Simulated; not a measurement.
According to PBE (plane waves, PAW), PdS2 in the orthorhombic phase (Pbca; Pd on 4a, S on 8c) relaxes to a = 5.493 Å, b = 5.586 Å, c = 8.804 Å. Pd has 4 nearest neighbours from 2.33 Å (square planar). Its formation energy from the elements is -0.29 eV/atom, with no fitted shifts.

The Kohn–Sham gap is 0.70 eV (indirect).

Measured, for comparison: gap (eV) 0.70 [indirect, bulk, cited; temperature not stated; as given in Two-dimensional noble-metal chalcogenides and phosphochalcogenides, Angew. Chem. Int. Ed. (2020), anie201914886, PMC7463173] against 0.70 (no spin–orbit coupling). The calculation is for a static lattice.

The first step of the workflow began from a Materials Project structure, measured or hypothetical; the Crystallography Open Database files this formula in space group No. 61, but the cells were not matched. Its standing as an ambient phase is unchecked. The PBE relaxation kept the symmetry of its start; whether a distortion lowers the energy is not shown. No spin polarisation was allowed. The volume lies over 15 % above that of the usual cell of this phase: another minimum, or an error of the functional. A crystal of weakly bound layers computed without a dispersion correction: the cell and the soft elastic constants depend strongly on that. The references are the lowest solids computed at this level, not always the standard phases. Spin–orbit coupling is left out wherever it is not named.

Potentials: the earlier of the program's two PAW sets.
